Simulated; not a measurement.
With plane-wave PAW PBE, Mo in the bcc (W type) structure (Im-3m) relaxes to a = 3.160 Å.

Electronic character: metallic (no gap).

Measured, for comparison: a (Å) 3.141 [static lattice; 0 K; as given in Daniel Mejia-Rodriguez, S. B. Trickey, Physical review. B. (2018), arXiv:1807.09216] against 3.160. The calculation is for a static lattice.

The cell was relaxed with PBE under the symmetry of its start. The run is not spin-polarised. Spin–orbit coupling is left out wherever it is not named.

Potentials: the earlier of the program's two PAW sets.
